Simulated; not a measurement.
# AlP+ (doublet): inputs that go wrong at distance Al1–P2 = 2.106 Å

2 inputs are run for AlP+ (doublet) as typed; the log has to tell whether the result can be used and what must change.

The runs use an electronic-structure code, Gaussian basis; the settings change from run to run.

30 further runs of the same task are left out: 12 for a known fault of the program, 11 that didn't finish, 7 set aside as unsound or not needed.

## Step 1: The system

The geometry derives from a PBE0/def2-TZVP stationary point (not a proven minimum). One bond is set to the value named and the two fragments are kept rigid.

2 atoms, charge 1, spin multiplicity 2.

Atoms are counted from 1 here; the program's logs count them from 0.

Bond lengths: Al1–P2 2.106 Å.

## Step 2: Try 1

Input file in.yaml:

```yaml
crystal:
  periodic: [false, false, false]
  atoms:
    - {symbol: Al, position_ang: [0.000000, 0.000000, 0.000000]}
    - {symbol: P, position_ang: [0.000000, 0.000000, 2.106000]}
basis:
  gaussian: {orbitals: "6-31++G**", fitting: {mean_field: def2-universal-jkfit}}
total_charge: 1
magnetization: {spin_polarized: false, initial_magnetization: 1}
hamiltonian: {xc: r2scan}
correlation: {active_space: {window: {electrons: 3, orbitals: 3}}}
```

Launch:

```
$ dft run in.yaml --threads 1 --pin off --events-out ev --progress --plain --max-ram 2393MiB
```

Standard output:

```text
Error: invalid value for `correlation.active_space`: it starts from restricted Hartree–Fock orbitals; set hamiltonian.xc: hf without magnetization.spin_polarized
```

Wall time 0.03 s (1 thread of Arm Neoverse V2, shared host).

What is wrong: The run was refused. An active space is asked on a functional's orbitals. Cure: start from Hartree-Fock.

## Step 3: Try 2

Input file in.yaml:

```yaml
crystal:
  periodic: [false, false, false]
  atoms:
    - {symbol: Al, position_ang: [0.000000, 0.000000, 0.000000]}
    - {symbol: P, position_ang: [0.000000, 0.000000, 2.106000]}
basis:
  gaussian: {orbitals: def2-mTZVP, point_charges: [{charge: -0.50, position_ang: [3.327, -0.606, 0.141]}]}
total_charge: 1
magnetization: {spin_polarized: true, initial_magnetization: 9}
correlation: {method: ccsd_t, electrons: valence}
```

The command is unchanged.

Standard output, cut to the lines that bear on the results:

```text
Functional definition: HF
  name "HF"
  cite "Fock, Z. Phys. 61, 126 (1930) doi:10.1007/BF01340294"
  parent pbe
[...]
365 factors; integrals over basis functions are off by at most 1.4e-3 eV
[...]
mean field -15757.96688314 eV, -579.0946018217 hartree, gradient 1.9e-6 eV, S^2 24.750443; 14 other end points of the search recorded, 0 dependent functions left out
determinant -15757.96688314 eV, -579.0946018217 hartree, with singles and doubles -15761.33437274 eV, -579.2183547820 hartree
determinant -15757.95122963 eV, -579.0940265658 hartree, with singles and doubles -15761.31872373 eV, -579.2177796914 hartree
determinant -15757.76093271 eV, -579.0870332832 hartree, with singles and doubles -15761.12593705 eV, -579.2106949116 hartree
determinant -15755.65646726 eV, -579.0096956044 hartree, with singles and doubles -15758.97600213 eV, -579.1316862607 hartree
determinant -15755.63641174 eV, -579.0089585777 hartree, with singles and doubles -15758.95552379 eV, -579.1309336956 hartree
determinant -15755.23884541 eV, -578.9943482843 hartree, with singles and doubles -15758.56624758 eV, -579.1166280586 hartree
determinant -15757.96688314 eV, -579.0946018217 hartree, with singles and doubles -15761.33449678 eV, -579.2183593404 hartree
determinant -15757.95122963 eV, -579.0940265658 hartree, with singles and doubles -15761.31884144 eV, -579.2177840174 hartree
determinant -15757.76093271 eV, -579.0870332832 hartree, with singles and doubles -15761.12641536 eV, -579.2107124893 hartree
reference -15757.96688314 eV, -579.0946018217 hartree; 18, 9 occupied and 26, 35 virtual orbitals, 365 factors
second order -2.96340923 eV of doubles, -0.00000000 eV of singles
cycle   1  -3.36761150 eV  change    2.1e-6 eV  update   5.7e-6
perturbative correction -0.03242773 eV, -0.0011916970 hartree
Total energy: -15761.36692237 eV, -579.2195509589 hartree
```

Run time: 19 s. Hardware: 1 thread of Arm Neoverse V2, shared host.

Diagnosis: The run converged, which proves nothing about the input. Far too many unpaired electrons are asked for. Its energy belongs to the state of multiplicity 10, not to the doublet that was meant. Cure: set initial_magnetization to that of the wanted state.

## Step 4: How the runs ended

```
try                      level      ended                                                cause    time
  1      CASSCF(3,3)/6-31++G**    refused  an active space is asked on a functional's orbitals  0.03 s
  2  CCSD(T) on UHF/def2-mTZVP  converged        far too many unpaired electrons are asked for    19 s
```

1 refused, 1 converged. The input that converges on a wrong geometry or spin is the dangerous one: no error points at it, so geometry and ⟨S²⟩ have to be checked.
